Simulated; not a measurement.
Problem. WSe2 in space group P6_3/mmc (No. 194; W on 2c, Se on 4f) is relaxed with LDA (plane waves, PAW). What lattice parameters of the conventional cell result?

Solution. a = 3.250 Å, c = 12.818 Å.

Problem. Give the free coordinates with the occupied sites.

Solution. In one choice of origin and axes:

```csv
atom,site,symmetry,x,y,z
W,2c,-6m2,0.3333,0.6667,0.2500
Se,4f,3m.,0.6667,0.3333,0.1200
```

Problem. Is it a metal or does it have a gap at this level?

Solution. A gap of 0.86 eV, indirect.

Measured, for comparison: gap (eV) 1.20 [bulk 2H; room temperature; as given in Carlos M. O. Bastos, Rafael Besse, Juarez L. F. Da Silva et al., Physical Review Materials (2019), arXiv:1903.08112] against 0.86 (no spin–orbit coupling); a (Å) 3.282 [room temperature; 300 K; as given in arXiv:1605.07067] against 3.250; c (Å) 12.960 [room temperature; 300 K; as given in arXiv:1605.07067] against 12.818. The calculation is for a static lattice.

Symmetry was held in the LDA relaxation; phonons on a q-mesh show no instability. The run is not spin-polarised. A crystal of weakly bound layers computed without a dispersion correction: the cell and the soft elastic constants depend strongly on that. Scalar-relativistic: spin–orbit coupling is off unless named, which matters more the heavier the elements.

Potentials: the later of the program's two PAW sets.
